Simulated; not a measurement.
**AlH₄ (doublet): inputs that go wrong at distance Al1–H4 along a hydrogen transfer = 1.982 Å**

3 inputs are run for AlH₄ (doublet) as typed; the log has to tell whether the result can be used and what must change.

Program: an electronic-structure code, Gaussian basis. Level of theory: the settings change from run to run. These are calculated values, not measurements.

6 further runs of the same task are left out: 1 for a mislabelled method, 4 that didn't finish, 1 set aside as unsound or not needed.

## 1. What is computed

The geometry derives from fragments relaxed apart (PBE0/def2-TZVP) and kept rigid, so it is no stationary point. A hydrogen atom is moved between rigid fragments.

5 atoms, charge 0, spin multiplicity 2.

Atoms are counted from 1 here; the program's logs count them from 0.

Bond lengths: Al1–H2 1.586 Å, Al1–H3 1.586 Å. Angles: H2–Al1–H3 120.0°.

## 2. Try 1

in.yaml

```yaml
crystal:
  periodic: [false, false, false]
  atoms:
    - {symbol: Al, position_ang: [-0.111156, 0.000000, 0.000000]}
    - {symbol: H, position_ang: [-0.904080, 1.373384, 0.000000]}
    - {symbol: H, position_ang: [-0.904079, -1.373384, 0.000000]}
    - {symbol: H, position_ang: [1.870844, 0.000000, 0.000000]}
    - {symbol: H, position_ang: [2.912844, 0.000000, 0.000000]}
basis:
  gaussian: {orbitals: 6-31G, fitting: {mean_field: def2-universal-jkfit}}
magnetization: {spin_polarized: false, initial_magnetization: 1}
correlation: {method: fic_mrcisd_q_relaxed, electrons: valence, active_space: {window: {electrons: 3, orbitals: 2}, states: [{multiplicity: 2, weights: [1, 0.5, 1]}]}}
```

On the command line:

```
> dft run in.yaml --threads 1 --pin off --events-out ev --progress --plain --max-ram 2393MiB
```

The log of the run:

```text
Functional definition: HF
  name "HF"
  cite "Fock, Z. Phys. 61, 126 (1930) doi:10.1007/BF01340294"
  parent pbe
  exchange = exact_x
  correlation = 0
200 factors; integrals over basis functions are off by at most 9.9e-2 eV
mean field evaluation 1: about -6640.8975 eV, gradient 6.1e0 eV
mean field evaluation 2: about -6641.2914 eV, gradient 1.6e0 eV
mean field evaluation 4: about -6641.3266 eV, gradient 8.8e-2 eV
mean field -6641.32702049 eV, -244.0642663500 hartree, gradient 2.2e-6 eV, S^2 0.750000; 0 other end points of the search recorded, 0 dependent functions left out
reference -6641.32702049 eV, -244.0642663500 hartree; 9, 8 occupied and 12, 13 virtual orbitals, 200 factors
Error: 3 states are sought, and the space of determinants holds 2 states of this symmetry and spin
```

Run time: 0.15 s. Hardware: 1 thread of AMD EPYC 7R43, shared host.

**Diagnosis.** The run stopped with an error. It says: «3 states are sought, and the space of determinants holds 2 states of this symmetry and spin». Cure: ask for fewer states or enlarge the space.

## 3. Try 2

in.yaml

```yaml
crystal:
  periodic: [false, false, false]
  atoms:
    - {symbol: Al, position_ang: [-0.111156, 0.000000, 0.000000]}
    - {symbol: H, position_ang: [-0.904080, 1.373384, 0.000000]}
    - {symbol: H, position_ang: [-0.904079, -1.373384, 0.000000]}
    - {symbol: H, position_ang: [1.870844, 0.000000, 0.000000]}
    - {symbol: H, position_ang: [2.912844, 0.000000, 0.000000]}
basis:
  gaussian: {orbitals: 6-31G, point_charges: [{charge: 0.50, position_ang: [5.685, -0.724, -0.488]}]}
magnetization: {spin_polarized: false, initial_magnetization: 1}
correlation: {method: sc_nevpt2, electrons: valence, active_space: {window: {electrons: 3, orbitals: 3}, states: [{multiplicity: 2, weights: [1, 1]}], root: 5}}
accuracy: high
```

Same command.

The log of the run:

```text
Error: the active space averages no state 5, counted from zero
```

It took 0.03 s on 1 thread of AMD EPYC 7R43, shared host.

Diagnosis: The run was refused. The root asked for lies beyond the states averaged. Fix: average more states or name a lower root.

## 4. Try 3

in.yaml

```yaml
crystal:
  periodic: [false, false, false]
  atoms:
    - {symbol: Al, position_ang: [-0.111156, 0.000000, 0.000000]}
    - {symbol: H, position_ang: [-0.904080, 1.373384, 0.000000]}
    - {symbol: H, position_ang: [-0.904079, -1.373384, 0.000000]}
    - {symbol: H, position_ang: [1.870844, 0.000000, 0.000000]}
    - {symbol: H, position_ang: [2.912844, 0.000000, 0.000000]}
basis:
  gaussian: {orbitals: def2-SVP}
magnetization: {spin_polarized: false, initial_magnetization: 1}
hamiltonian: {xc: pbe}
correlation: {method: fic_mrcisd_q, electrons: all, active_space: {window: {electrons: 3, orbitals: 3}}}
```

The command is unchanged.

The log of the run:

```text
Error: invalid value for `correlation.active_space`: it starts from restricted Hartree–Fock orbitals; set hamiltonian.xc: hf without magnetization.spin_polarized
```

It took 0.03 s on 1 thread of AMD EPYC 7R43, shared host.

**Diagnosis.** The run was refused. An active space is asked on a functional's orbitals. To mend it, start from Hartree-Fock.

## 5. Summary

| try | level | ended | cause | time |
| --- | --- | --- | --- | --- |
| 1 | MRCISD+Q(relaxed)(3,2)/6-31G | stopped by an error | 3 states are sought, and the space of determinants holds 2 states of this symmetry and spin | 0.15 s |
| 2 | NEVPT2(3,3)/6-31G | refused | the root asked for lies beyond the states averaged | 0.03 s |
| 3 | MRCISD+Q(3,3)/def2-SVP | refused | an active space is asked on a functional's orbitals | 0.03 s |

1 stopped by an error, 2 refused.
